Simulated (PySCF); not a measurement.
PySCF input (M06-L/def2-TZVPD):

```python
from pyscf import gto, scf, dft

mol = gto.M(
    atom='''
    Li    0.00000000    0.00000000    0.00000000
    ''',
    basis='def2-tzvpd',
    charge=-1,
    spin=0,
    verbose=4,
)

mf = dft.RKS(mol, xc='m06l').density_fit(auxbasis='def2-universal-jkfit')
mf.grids.level = 4
mf.conv_tol = 1e-9
mf.max_cycle = 100
mf.max_memory = 1500
mf.kernel()
if not mf.converged:
    mf = mf.newton()
    mf.kernel(mf.make_rdm1())
mf.analyze()
```

Output:

```
PySCF version 2.14.0

[INPUT] verbose = 4
[INPUT] num. atoms = 1
[INPUT] num. electrons = 4
[INPUT] charge = -1
[INPUT] spin (= nelec alpha-beta = 2S) = 0
[INPUT] symmetry False subgroup None
[INPUT] Mole.unit = angstrom
[INPUT] Symbol           X                Y                Z      unit          X                Y                Z       unit  Magmom
[INPUT]  1 Li     0.000000000000   0.000000000000   0.000000000000 AA    0.000000000000   0.000000000000   0.000000000000 Bohr   0.0

nuclear repulsion = 0
number of shells = 9
number of NR pGTOs = 23
number of NR cGTOs = 17
basis = def2-tzvpd
ecp = {}

******** <class 'pyscf.df.df_jk.DFRKS'> ********
method = DFRKS
initial guess = minao
damping factor = 0
level_shift factor = 0
DIIS = <class 'pyscf.scf.diis.CDIIS'>
diis_start_cycle = 1
diis_space = 8
diis_damp = 0
SCF conv_tol = 1e-09
SCF conv_tol_grad = None
SCF max_cycles = 100
direct_scf = False
XC library pyscf.dft.libxc version 7.1.2
    S. Lehtola, C. Steigemann, M. J. T. Oliveira, and M. A. L. Marques,  SoftwareX 7, 1–5 (2018)
XC functionals = m06l
    Y. Zhao and D. G. Truhlar,  J. Chem. Phys. 125, 194101 (2006)
    Y. Zhao and D. G. Truhlar,  J. Chem. Phys. 125, 194101 (2006)
    Y. Zhao and D. G. Truhlar,  Theor. Chem. Acc. 120, 215 (2008)
radial grids:
    Treutler-Ahlrichs [JCP 102, 346 (1995); DOI:10.1063/1.469408] (M4) radial grids

becke partition: Becke, JCP 88, 2547 (1988); DOI:10.1063/1.454033
pruning grids: <function nwchem_prune>
grids dens level: 4
symmetrized grids: False
atomic radii adjust function: <function treutler_atomic_radii_adjust>
small_rho_cutoff = 0
Set gradient conv threshold to 3.16228e-05
Initial guess from minao.
tot grids = 27496
init E= -7.47604171894757
  HOMO = -0.098318947614525  LUMO = -0.0235623185747978  gap/eV = 2.03423
cycle= 1 E= -7.48628266385477  delta_E= -0.0102  |g|= 0.0832  |ddm|= 0.716
  HOMO = 0.0794072804501091  LUMO = 0.125181104043885  gap/eV = 1.24557
cycle= 2 E= -7.50363150370448  delta_E= -0.0173  |g|= 0.034  |ddm|= 1.58
  HOMO = 0.0572197212993713  LUMO = 0.108085992102376  gap/eV = 1.38414
cycle= 3 E= -7.5038287480245  delta_E= -0.000197  |g|= 0.00416  |ddm|= 0.0461
  HOMO = 0.0520547706413432  LUMO = 0.103180579519831  gap/eV = 1.39120
cycle= 4 E= -7.50383092643797  delta_E= -2.18e-06  |g|= 0.000747  |ddm|= 0.00455
  HOMO = 0.0519550236105135  LUMO = 0.103137372171719  gap/eV = 1.39274
cycle= 5 E= -7.5038310062536  delta_E= -7.98e-08  |g|= 3.65e-05  |ddm|= 0.00136
  HOMO = 0.0519509946024741  LUMO = 0.103131047496618  gap/eV = 1.39268
cycle= 6 E= -7.50383100659668  delta_E= -3.43e-10  |g|= 5.46e-06  |ddm|= 0.000159
  HOMO = 0.0519497424684368  LUMO = 0.103130513225462  gap/eV = 1.39270
Extra cycle  E= -7.50383100660093  delta_E= -4.25e-12  |g|= 1.36e-06  |ddm|= 1.48e-05
converged SCF energy = -7.50383100660093
**** SCF Summaries ****
Total Energy =                          -7.503831006600931
Nuclear Repulsion Energy =               0.000000000000000
One-electron Energy =                  -10.262400121400884
Two-electron Energy =                    2.758569114799952
Two-electron Coulomb Energy =            4.703893496354553
DFT Exchange-Correlation Energy =       -1.945324381554601
HOMO-LUMO gap [eV] =                     1.392699709870534
**** MO energy ****
MO #1   energy= -1.76919572670811  occ= 2
MO #2   energy= 0.0519497424684368 occ= 2
MO #3   energy= 0.103130513225462  occ= 0
MO #4   energy= 0.103130513225463  occ= 0
MO #5   energy= 0.103130513225465  occ= 0
MO #6   energy= 0.212778667756264  occ= 0
MO #7   energy= 0.212778667756264  occ= 0
MO #8   energy= 0.212778667756265  occ= 0
MO #9   energy= 0.267382932800396  occ= 0
MO #10  energy= 0.81677968215091   occ= 0
MO #11  energy= 0.816779682150911  occ= 0
MO #12  energy= 0.816779682150913  occ= 0
MO #13  energy= 1.60425362825532   occ= 0
MO #14  energy= 5.98052564432956   occ= 0
MO #15  energy= 5.9805256443296    occ= 0
MO #16  energy= 5.9805256443296    occ= 0
MO #17  energy= 14.3558062871253   occ= 0
 ** Mulliken pop on meta-lowdin orthogonal AOs  **
 ** Mulliken pop  **
pop of  0 Li 1s           1.99995
pop of  0 Li 2s           1.85888
pop of  0 Li 3s           0.07515
pop of  0 Li 4s           0.06591
pop of  0 Li 5s           0.00010
pop of  0 Li 2px          0.00000
pop of  0 Li 2py          0.00000
pop of  0 Li 2pz          0.00000
pop of  0 Li 3px          0.00000
pop of  0 Li 3py          0.00000
pop of  0 Li 3pz          0.00000
pop of  0 Li 4px          0.00000
pop of  0 Li 4py          0.00000
pop of  0 Li 4pz          0.00000
pop of  0 Li 5px          0.00000
pop of  0 Li 5py          0.00000
pop of  0 Li 5pz          0.00000
 ** Mulliken atomic charges  **
charge of    0Li =     -1.00000

WARN: System has nonzero charge -1; the dipole moment is origin-dependent.
Location of origin: [0. 0. 0.]

Dipole moment(X, Y, Z, Debye):  0.00000, -0.00000,  0.00000
```
